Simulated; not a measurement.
# NaH₂− (singlet): PBE-QIDH, RKS PBE0, RPA-PBE over a scan of the distance Na1–H2, aug-cc-pVTZ

How well do these functionals follow the top wave-function level for NaH₂− (singlet) over a scan of the distance Na1–H2?

The runs use an electronic-structure code, Gaussian basis; aug-cc-pVTZ, all electrons in the functionals, frozen cores in the correlation of double hybrids and RPA.

The runs, in order: PBE-QIDH, RKS PBE0, RPA-PBE, at 1.636 Å; 1.900 Å; 2.066 Å; 2.269 Å; 2.503 Å; 2.894 Å; 3.271 Å; 3.849 Å; 4.589 Å; 5.476 Å; 7.162 Å (not every functional at every point).

27 further runs of the same task are left out: 11 for a known fault of the program, 1 for a mislabelled method, 7 that didn't finish, 8 set aside as unsound or not needed.

## Step 1: The geometry

The geometry derives from a PBE0/def2-TZVPD stationary point (not a proven minimum). One bond is set to the value named and the two fragments are kept rigid.

3 atoms, charge -1, spin multiplicity 1.

Atoms are counted from 1 here; the program's logs count them from 0.

Bond lengths: Na1–H2 2.066 Å, Na1–H3 2.066 Å. Angles: H2–Na1–H3 180.0°.

No dispersion term is added.

The geometry shown and the zero of energy belong to the point 2.066 Å. The yardstick, FCI, and other wave-function levels (R restricted, U unrestricted, valence and pair active spaces) come from earlier runs.

## Step 2: PBE-QIDH, 1.636 Å

in.yaml

```yaml
crystal:
  periodic: [false, false, false]
  atoms:
    - {symbol: Na, position_ang: [0.000000, 0.000000, -0.143253]}
    - {symbol: H, position_ang: [0.000000, 0.000000, -1.779253]}
    - {symbol: H, position_ang: [0.000000, 0.000000, 1.922507]}
basis:
  gaussian: {orbitals: aug-cc-pVTZ}
total_charge: -1
hamiltonian: {xc: {name: PBE-QIDH}}
correlation: {electrons: outside_noble_gas}
```

On the command line:

```bash
> dft run in.yaml --threads 1 --pin off --events-out ev --progress --plain --max-ram 2393MiB
```

Log:

```text
Functional definition: PBE-QIDH
  name "PBE-QIDH"
  cite "Brémond, Sancho-García, Pérez-Jiménez & Adamo, J. Chem. Phys. 141, 031101 (2014) doi:10.1063/1.4890314"
  cite "Perdew, Burke & Ernzerhof, Phys. Rev. Lett. 77, 3865 (1996) doi:10.1103/PhysRevLett.77.3865"
  parameter a = 3^(-1/3)
  parameter c = 1/3
  exchange = (1 - a)*pbe_x + a*exact_x
  correlation = (1 - c)*pbe_c + c*(mp2_os + mp2_ss)
516 factors; integrals over basis functions are off by at most 1.1e-3 eV
mean field evaluation 1: about -4441.0178 eV, gradient 5.0e0 eV
mean field evaluation 2: about -4441.0236 eV, gradient 5.1e0 eV
mean field evaluation 4: about -4441.1777 eV, gradient 2.2e-1 eV
mean field evaluation 8: about -4441.1784 eV, gradient 5.8e-3 eV
mean field evaluation 16: about -4441.1784 eV, gradient 2.7e-6 eV
mean field -4441.17844261 eV, -163.2102974269 hartree, gradient 2.7e-6 eV, S^2 0.000000; 0 other end points of the search recorded, 0 dependent functions left out
5 core orbitals not correlated: weight in the atoms' cores, before any rotation towards them, 1.000 or more for the frozen orbitals, at most 0.000 for the correlated occupied ones
reference -4441.17845614 eV, -163.2102979243 hartree; 2, 2 occupied and 89, 89 virtual orbitals, 516 factors
second order -1.77101670 eV of doubles, -0.00000000 eV of singles
Total energy: -4441.76879504 eV, -163.2319924788 hartree
```

Run time: 2.2 s. Hardware: 1 thread of Intel Xeon Platinum 8259CL at 2.50GHz, shared host.

## Step 3: PBE-QIDH, 1.900 Å

in.yaml

```yaml
crystal:
  periodic: [false, false, false]
  atoms:
    - {symbol: Na, position_ang: [0.000000, 0.000000, -0.055253]}
    - {symbol: H, position_ang: [0.000000, 0.000000, -1.955253]}
    - {symbol: H, position_ang: [0.000000, 0.000000, 2.010507]}
basis:
  gaussian: {orbitals: aug-cc-pVTZ}
total_charge: -1
hamiltonian: {xc: {name: PBE-QIDH}}
correlation: {electrons: outside_noble_gas}
```

Same command.

Log (excerpt; [...] marks lines left out):

```text
Functional definition: PBE-QIDH
  name "PBE-QIDH"
  cite "Brémond, Sancho-García, Pérez-Jiménez & Adamo, J. Chem. Phys. 141, 031101 (2014) doi:10.1063/1.4890314"
  cite "Perdew, Burke & Ernzerhof, Phys. Rev. Lett. 77, 3865 (1996) doi:10.1103/PhysRevLett.77.3865"
[...]
516 factors; integrals over basis functions are off by at most 1.1e-3 eV
[...]
mean field -4441.58884582 eV, -163.2253794668 hartree, gradient 1.7e-6 eV, S^2 0.000000; 0 other end points of the search recorded, 0 dependent functions left out
5 core orbitals not correlated: weight in the atoms' cores, before any rotation towards them, 1.000 or more for the frozen orbitals, at most 0.000 for the correlated occupied ones
reference -4441.58885920 eV, -163.2253799586 hartree; 2, 2 occupied and 89, 89 virtual orbitals, 516 factors
second order -1.75902098 eV of doubles, -0.00000000 eV of singles
Total energy: -4442.17519953 eV, -163.2469275681 hartree
```

Run time: 2.2 s. Hardware: 1 thread of Intel Xeon Platinum 8259CL at 2.50GHz, shared host.

## Step 4: PBE-QIDH, 2.066 Å

in.yaml

```yaml
crystal:
  periodic: [false, false, false]
  atoms:
    - {symbol: Na, position_ang: [0.000000, 0.000000, 0.000000]}
    - {symbol: H, position_ang: [0.000000, 0.000000, -2.065760]}
    - {symbol: H, position_ang: [0.000000, 0.000000, 2.065760]}
basis:
  gaussian: {orbitals: aug-cc-pVTZ}
total_charge: -1
hamiltonian: {xc: {name: PBE-QIDH}}
correlation: {electrons: outside_noble_gas}
```

Launched as before.

Log (excerpt; [...] marks lines left out):

```text
Functional definition: PBE-QIDH
  name "PBE-QIDH"
  cite "Brémond, Sancho-García, Pérez-Jiménez & Adamo, J. Chem. Phys. 141, 031101 (2014) doi:10.1063/1.4890314"
  cite "Perdew, Burke & Ernzerhof, Phys. Rev. Lett. 77, 3865 (1996) doi:10.1103/PhysRevLett.77.3865"
[...]
516 factors; integrals over basis functions are off by at most 1.1e-3 eV
[...]
mean field -4441.64377285 eV, -163.2273979980 hartree, gradient 1.0e-5 eV, S^2 0.000000; 0 other end points of the search recorded, 0 dependent functions left out
5 core orbitals not correlated: weight in the atoms' cores, before any rotation towards them, 1.000 or more for the frozen orbitals, at most 0.000 for the correlated occupied ones
reference -4441.64378620 eV, -163.2273984884 hartree; 2, 2 occupied and 89, 89 virtual orbitals, 516 factors
second order -1.75541717 eV of doubles, -0.00000000 eV of singles
Total energy: -4442.22892525 eV, -163.2489019522 hartree
```

Run time: 2 s. Hardware: 1 thread of Intel Xeon Platinum 8259CL at 2.50GHz, shared host.

## Step 5: PBE-QIDH, 2.269 Å

in.yaml

```yaml
crystal:
  periodic: [false, false, false]
  atoms:
    - {symbol: Na, position_ang: [0.000000, 0.000000, 0.067747]}
    - {symbol: H, position_ang: [0.000000, 0.000000, -2.201253]}
    - {symbol: H, position_ang: [0.000000, 0.000000, 2.133507]}
basis:
  gaussian: {orbitals: aug-cc-pVTZ}
total_charge: -1
hamiltonian: {xc: {name: PBE-QIDH}}
correlation: {electrons: outside_noble_gas}
```

Same command.

Log (excerpt; [...] marks lines left out):

```text
Functional definition: PBE-QIDH
  name "PBE-QIDH"
  cite "Brémond, Sancho-García, Pérez-Jiménez & Adamo, J. Chem. Phys. 141, 031101 (2014) doi:10.1063/1.4890314"
  cite "Perdew, Burke & Ernzerhof, Phys. Rev. Lett. 77, 3865 (1996) doi:10.1103/PhysRevLett.77.3865"
[...]
516 factors; integrals over basis functions are off by at most 1.1e-3 eV
[...]
mean field -4441.60319888 eV, -163.2259069320 hartree, gradient 1.8e-6 eV, S^2 0.000000; 0 other end points of the search recorded, 0 dependent functions left out
5 core orbitals not correlated: weight in the atoms' cores, before any rotation towards them, 1.000 or more for the frozen orbitals, at most 0.000 for the correlated occupied ones
reference -4441.60321220 eV, -163.2259074215 hartree; 2, 2 occupied and 89, 89 virtual orbitals, 516 factors
second order -1.75474452 eV of doubles, -0.00000000 eV of singles
Total energy: -4442.18812704 eV, -163.2474026453 hartree
```

Wall time 2.5 s (1 thread of Intel Xeon Platinum 8259CL at 2.50GHz, shared host).

From 2.066 Å: +0.041 eV.

## Step 6: PBE-QIDH, 2.503 Å

in.yaml

```yaml
crystal:
  periodic: [false, false, false]
  atoms:
    - {symbol: Na, position_ang: [0.000000, 0.000000, 0.145747]}
    - {symbol: H, position_ang: [0.000000, 0.000000, -2.357253]}
    - {symbol: H, position_ang: [0.000000, 0.000000, 2.211507]}
basis:
  gaussian: {orbitals: aug-cc-pVTZ}
total_charge: -1
hamiltonian: {xc: {name: PBE-QIDH}}
correlation: {electrons: outside_noble_gas}
```

Same command.

Log (excerpt; [...] marks lines left out):

```text
Functional definition: PBE-QIDH
  name "PBE-QIDH"
  cite "Brémond, Sancho-García, Pérez-Jiménez & Adamo, J. Chem. Phys. 141, 031101 (2014) doi:10.1063/1.4890314"
  cite "Perdew, Burke & Ernzerhof, Phys. Rev. Lett. 77, 3865 (1996) doi:10.1103/PhysRevLett.77.3865"
[...]
518 factors; integrals over basis functions are off by at most 1.1e-3 eV
[...]
mean field -4441.48187359 eV, -163.2214483100 hartree, gradient 3.2e-6 eV, S^2 0.000000; 0 other end points of the search recorded, 0 dependent functions left out
5 core orbitals not correlated: weight in the atoms' cores, before any rotation towards them, 1.000 or more for the frozen orbitals, at most 0.000 for the correlated occupied ones
reference -4441.48188682 eV, -163.2214487960 hartree; 2, 2 occupied and 89, 89 virtual orbitals, 518 factors
second order -1.75759975 eV of doubles, -0.00000000 eV of singles
Total energy: -4442.06775340 eV, -163.2429789957 hartree
```

It took 2.1 s on 1 thread of Intel Xeon Platinum 8259CL at 2.50GHz, shared host.

From 2.066 Å: +0.161 eV.

## Step 7: PBE-QIDH, 2.894 Å

in.yaml

```yaml
crystal:
  periodic: [false, false, false]
  atoms:
    - {symbol: Na, position_ang: [0.000000, 0.000000, 0.276080]}
    - {symbol: H, position_ang: [0.000000, 0.000000, -2.617920]}
    - {symbol: H, position_ang: [0.000000, 0.000000, 2.341840]}
basis:
  gaussian: {orbitals: aug-cc-pVTZ}
total_charge: -1
hamiltonian: {xc: {name: PBE-QIDH}}
correlation: {electrons: outside_noble_gas}
```

Launched as before.

Log (excerpt; [...] marks lines left out):

```text
Functional definition: PBE-QIDH
  name "PBE-QIDH"
  cite "Brémond, Sancho-García, Pérez-Jiménez & Adamo, J. Chem. Phys. 141, 031101 (2014) doi:10.1063/1.4890314"
  cite "Perdew, Burke & Ernzerhof, Phys. Rev. Lett. 77, 3865 (1996) doi:10.1103/PhysRevLett.77.3865"
[...]
516 factors; integrals over basis functions are off by at most 1.2e-3 eV
[...]
mean field -4441.22027573 eV, -163.2118347658 hartree, gradient 4.5e-6 eV, S^2 0.000000; 0 other end points of the search recorded, 0 dependent functions left out
5 core orbitals not correlated: weight in the atoms' cores, before any rotation towards them, 1.000 or more for the frozen orbitals, at most 0.000 for the correlated occupied ones
reference -4441.22028890 eV, -163.2118352499 hartree; 2, 2 occupied and 89, 89 virtual orbitals, 516 factors
second order -1.76656639 eV of doubles, -0.00000000 eV of singles
Total energy: -4441.80914436 eV, -163.2334752890 hartree
```

Run time: 2 s. Hardware: 1 thread of Intel Xeon Platinum 8259CL at 2.50GHz, shared host.

From 2.066 Å: +0.420 eV.

## Step 8: PBE-QIDH, 3.271 Å

in.yaml

```yaml
crystal:
  periodic: [false, false, false]
  atoms:
    - {symbol: Na, position_ang: [0.000000, 0.000000, 0.401747]}
    - {symbol: H, position_ang: [0.000000, 0.000000, -2.869253]}
    - {symbol: H, position_ang: [0.000000, 0.000000, 2.467507]}
basis:
  gaussian: {orbitals: aug-cc-pVTZ}
total_charge: -1
hamiltonian: {xc: {name: PBE-QIDH}}
correlation: {electrons: outside_noble_gas}
```

Same command.

Log (excerpt; [...] marks lines left out):

```text
Functional definition: PBE-QIDH
  name "PBE-QIDH"
  cite "Brémond, Sancho-García, Pérez-Jiménez & Adamo, J. Chem. Phys. 141, 031101 (2014) doi:10.1063/1.4890314"
  cite "Perdew, Burke & Ernzerhof, Phys. Rev. Lett. 77, 3865 (1996) doi:10.1103/PhysRevLett.77.3865"
[...]
518 factors; integrals over basis functions are off by at most 1.3e-3 eV
[...]
mean field -4440.97107236 eV, -163.2026767111 hartree, gradient 5.4e-6 eV, S^2 0.000000; 0 other end points of the search recorded, 0 dependent functions left out
5 core orbitals not correlated: weight in the atoms' cores, before any rotation towards them, 1.000 or more for the frozen orbitals, at most 0.000 for the correlated occupied ones
reference -4440.97108588 eV, -163.2026772079 hartree; 2, 2 occupied and 89, 89 virtual orbitals, 518 factors
second order -1.77615428 eV of doubles, -0.00000000 eV of singles
Total energy: -4441.56313731 eV, -163.2244346966 hartree
```

Wall time 2 s (1 thread of Intel Xeon Platinum 8259CL at 2.50GHz, shared host).

From 2.066 Å: +0.666 eV.

## Step 9: PBE-QIDH, 3.849 Å

in.yaml

```yaml
crystal:
  periodic: [false, false, false]
  atoms:
    - {symbol: Na, position_ang: [0.000000, 0.000000, 0.594413]}
    - {symbol: H, position_ang: [0.000000, 0.000000, -3.254587]}
    - {symbol: H, position_ang: [0.000000, 0.000000, 2.660173]}
basis:
  gaussian: {orbitals: aug-cc-pVTZ}
total_charge: -1
magnetization: {spin_polarized: true, initial_magnetization: 0}
hamiltonian: {xc: {name: PBE-QIDH}}
correlation: {electrons: outside_noble_gas}
```

Same command.

Log (excerpt; [...] marks lines left out):

```text
Functional definition: PBE-QIDH
  name "PBE-QIDH"
  cite "Brémond, Sancho-García, Pérez-Jiménez & Adamo, J. Chem. Phys. 141, 031101 (2014) doi:10.1063/1.4890314"
  cite "Perdew, Burke & Ernzerhof, Phys. Rev. Lett. 77, 3865 (1996) doi:10.1103/PhysRevLett.77.3865"
[...]
516 factors; integrals over basis functions are off by at most 1.1e-3 eV
[...]
mean field -4440.64974168 eV, -163.1908680261 hartree, gradient 4.0e-6 eV, S^2 0.000000; 2 other end points of the search recorded, 0 dependent functions left out
5 core orbitals not correlated: weight in the atoms' cores, before any rotation towards them, 1.000 or more for the frozen orbitals, at most 0.000 for the correlated occupied ones
reference -4440.64975626 eV, -163.1908685622 hartree; 2, 2 occupied and 89, 89 virtual orbitals, 516 factors
second order -1.78776185 eV of doubles, -0.00000000 eV of singles
Total energy: -4441.24567688 eV, -163.2127682408 hartree
```

Wall time 5 s (1 thread of Intel Xeon Platinum 8259CL at 2.50GHz, shared host).

From the report: ⟨S²⟩ of the determinant 0.000 (pure singlet: 0.00).

From 2.066 Å: +0.983 eV.

## Step 10: PBE-QIDH, 4.589 Å

in.yaml

```yaml
crystal:
  periodic: [false, false, false]
  atoms:
    - {symbol: Na, position_ang: [0.000000, 0.000000, 0.841080]}
    - {symbol: H, position_ang: [0.000000, 0.000000, -3.747920]}
    - {symbol: H, position_ang: [0.000000, 0.000000, 2.906840]}
basis:
  gaussian: {orbitals: aug-cc-pVTZ}
total_charge: -1
magnetization: {spin_polarized: true, initial_magnetization: 0}
hamiltonian: {xc: {name: PBE-QIDH}}
correlation: {electrons: outside_noble_gas}
```

Launched as before.

Log (excerpt; [...] marks lines left out):

```text
Functional definition: PBE-QIDH
  name "PBE-QIDH"
  cite "Brémond, Sancho-García, Pérez-Jiménez & Adamo, J. Chem. Phys. 141, 031101 (2014) doi:10.1063/1.4890314"
  cite "Perdew, Burke & Ernzerhof, Phys. Rev. Lett. 77, 3865 (1996) doi:10.1103/PhysRevLett.77.3865"
[...]
512 factors; integrals over basis functions are off by at most 1.1e-3 eV
[...]
mean field -4440.35021075 eV, -163.1798604675 hartree, gradient 1.7e-7 eV, S^2 0.034509; 3 other end points of the search recorded, 0 dependent functions left out
5 core orbitals not correlated: weight in the atoms' cores, before any rotation towards them, 1.000 or more for the frozen orbitals, at most 0.000 for the correlated occupied ones
reference -4440.35023087 eV, -163.1798612068 hartree; 2, 2 occupied and 89, 89 virtual orbitals, 512 factors
second order -1.76635874 eV of doubles, -0.00000000 eV of singles
Total energy: -4440.93901711 eV, -163.2014987024 hartree
```

Run time: 12 s. Hardware: 1 thread of Intel Xeon Platinum 8259CL at 2.50GHz, shared host.

From the report: ⟨S²⟩ of the determinant 0.035 (pure singlet: 0.00).

From 2.066 Å: +1.290 eV.

## Step 11: PBE-QIDH, 5.476 Å

in.yaml

```yaml
crystal:
  periodic: [false, false, false]
  atoms:
    - {symbol: Na, position_ang: [0.000000, 0.000000, -1.136747]}
    - {symbol: H, position_ang: [0.000000, 0.000000, 4.339253]}
    - {symbol: H, position_ang: [0.000000, 0.000000, -3.202507]}
basis:
  gaussian: {orbitals: aug-cc-pVTZ}
total_charge: -1
magnetization: {spin_polarized: true, initial_magnetization: 0}
hamiltonian: {xc: {name: PBE-QIDH}}
correlation: {electrons: outside_noble_gas}
```

Same command.

Log (excerpt; [...] marks lines left out):

```text
Functional definition: PBE-QIDH
  name "PBE-QIDH"
  cite "Brémond, Sancho-García, Pérez-Jiménez & Adamo, J. Chem. Phys. 141, 031101 (2014) doi:10.1063/1.4890314"
  cite "Perdew, Burke & Ernzerhof, Phys. Rev. Lett. 77, 3865 (1996) doi:10.1103/PhysRevLett.77.3865"
[...]
512 factors; integrals over basis functions are off by at most 1.1e-3 eV
[...]
mean field -4440.12622230 eV, -163.1716290440 hartree, gradient 9.9e-7 eV, S^2 0.284922; 7 other end points of the search recorded, 0 dependent functions left out
5 core orbitals not correlated: weight in the atoms' cores, before any rotation towards them, 1.000 or more for the frozen orbitals, at most 0.000 for the correlated occupied ones
reference -4440.12624700 eV, -163.1716299514 hartree; 2, 2 occupied and 89, 89 virtual orbitals, 512 factors
second order -1.56798869 eV of doubles, -0.00000000 eV of singles
Total energy: -4440.64890989 eV, -163.1908374585 hartree
```

It took 12 s on 1 thread of Intel Xeon Platinum 8259CL at 2.50GHz, shared host.

From the report: ⟨S²⟩ of the determinant 0.285 (pure singlet: 0.00).

From 2.066 Å: +1.580 eV.

## Step 12: PBE-QIDH, 7.162 Å

in.yaml

```yaml
crystal:
  periodic: [false, false, false]
  atoms:
    - {symbol: Na, position_ang: [0.000000, 0.000000, 1.698747]}
    - {symbol: H, position_ang: [0.000000, 0.000000, -5.463253]}
    - {symbol: H, position_ang: [0.000000, 0.000000, 3.764507]}
basis:
  gaussian: {orbitals: aug-cc-pVTZ}
total_charge: -1
magnetization: {spin_polarized: true, initial_magnetization: 0}
hamiltonian: {xc: {name: PBE-QIDH}}
correlation: {electrons: outside_noble_gas}
```

Launched as before.

Log (excerpt; [...] marks lines left out):

```text
Functional definition: PBE-QIDH
  name "PBE-QIDH"
  cite "Brémond, Sancho-García, Pérez-Jiménez & Adamo, J. Chem. Phys. 141, 031101 (2014) doi:10.1063/1.4890314"
  cite "Perdew, Burke & Ernzerhof, Phys. Rev. Lett. 77, 3865 (1996) doi:10.1103/PhysRevLett.77.3865"
[...]
512 factors; integrals over basis functions are off by at most 1.1e-3 eV
[...]
mean field -4439.91168330 eV, -163.1637448811 hartree, gradient 4.5e-6 eV, S^2 0.555086; 9 other end points of the search recorded, 0 dependent functions left out
5 core orbitals not correlated: weight in the atoms' cores, before any rotation towards them, 1.000 or more for the frozen orbitals, at most 0.000 for the correlated occupied ones
reference -4439.91170808 eV, -163.1637457916 hartree; 2, 2 occupied and 89, 89 virtual orbitals, 512 factors
second order -1.35878441 eV of doubles, -0.00000000 eV of singles
Total energy: -4440.36463621 eV, -163.1803905936 hartree
```

Run time: 15 s. Hardware: 1 thread of Intel Xeon Platinum 8259CL at 2.50GHz, shared host.

From the report: ⟨S²⟩ of the determinant 0.555 (pure singlet: 0.00). The determinant is far from a pure spin state, so its energy mixes those of several spin states (harmless only where they are near-degenerate, as at dissociation).

From 2.066 Å: +1.864 eV.

## Step 13: RKS PBE0, 3.849 Å

in.yaml

```yaml
crystal:
  periodic: [false, false, false]
  atoms:
    - {symbol: Na, position_ang: [0.000000, 0.000000, 0.594413]}
    - {symbol: H, position_ang: [0.000000, 0.000000, -3.254587]}
    - {symbol: H, position_ang: [0.000000, 0.000000, 2.660173]}
basis:
  gaussian: {orbitals: aug-cc-pVTZ}
total_charge: -1
hamiltonian: {xc: {name: PBE0}}
```

Launched as before.

Log:

```text
Functional definition: PBE0
  name "PBE0"
  cite "Adamo & Barone, J. Chem. Phys. 110, 6158 (1999) doi:10.1063/1.478522"
  cite "Perdew, Burke & Ernzerhof, Phys. Rev. Lett. 77, 3865 (1996) doi:10.1103/PhysRevLett.77.3865"
  parent pbe
  parameter a = 0.25
  parameter kappa = 0.804
  parameter beta = 0.06672455060314922
  exchange = (1 - a)*pbe_x(kappa = kappa, mu = beta*pi^2/3) + a*exact_x
  correlation = pbe_c(beta = beta)
443 factors; their error is unknown
mean field evaluation 1: about -4443.1056 eV, gradient 9.6e0 eV
mean field evaluation 2: about -4442.5026 eV, gradient 1.1e1 eV
mean field evaluation 4: about -4443.8550 eV, gradient 5.0e-1 eV
mean field evaluation 8: about -4443.8929 eV, gradient 2.4e-3 eV
mean field -4443.89293347 eV, -163.3100531263 hartree, gradient 5.4e-5 eV, S^2 0.000000; 0 other end points of the search recorded, 0 dependent functions left out
reference -4443.89297541 eV, -163.3100546674 hartree; 7, 7 occupied and 89, 89 virtual orbitals, 443 factors
Total energy: -4443.89297541 eV, -163.3100546674 hartree
```

It took 1.4 s on 1 thread of Intel Xeon Platinum 8259CL at 2.50GHz, shared host.

## Step 14: RKS PBE0, 4.589 Å

in.yaml

```yaml
crystal:
  periodic: [false, false, false]
  atoms:
    - {symbol: Na, position_ang: [0.000000, 0.000000, 0.841080]}
    - {symbol: H, position_ang: [0.000000, 0.000000, -3.747920]}
    - {symbol: H, position_ang: [0.000000, 0.000000, 2.906840]}
basis:
  gaussian: {orbitals: aug-cc-pVTZ}
total_charge: -1
hamiltonian: {xc: {name: PBE0}}
```

Launched as before.

Log:

```text
Functional definition: PBE0
  name "PBE0"
  cite "Adamo & Barone, J. Chem. Phys. 110, 6158 (1999) doi:10.1063/1.478522"
  cite "Perdew, Burke & Ernzerhof, Phys. Rev. Lett. 77, 3865 (1996) doi:10.1103/PhysRevLett.77.3865"
  parent pbe
  parameter a = 0.25
  parameter kappa = 0.804
  parameter beta = 0.06672455060314922
  exchange = (1 - a)*pbe_x(kappa = kappa, mu = beta*pi^2/3) + a*exact_x
  correlation = pbe_c(beta = beta)
443 factors; their error is unknown
mean field evaluation 1: about -4442.6540 eV, gradient 1.0e1 eV
mean field evaluation 2: about -4437.5783 eV, gradient 1.9e1 eV
mean field evaluation 4: about -4443.5638 eV, gradient 1.2e0 eV
mean field evaluation 8: about -4443.6103 eV, gradient 7.0e-2 eV
mean field -4443.61037686 eV, -163.2996693621 hartree, gradient 2.8e-5 eV, S^2 0.000000; 0 other end points of the search recorded, 0 dependent functions left out
reference -4443.61042292 eV, -163.2996710549 hartree; 7, 7 occupied and 89, 89 virtual orbitals, 443 factors
Total energy: -4443.61042292 eV, -163.2996710549 hartree
```

Wall time 1.4 s (1 thread of Intel Xeon Platinum 8259CL at 2.50GHz, shared host).

(Continued in part 2 of 2.)
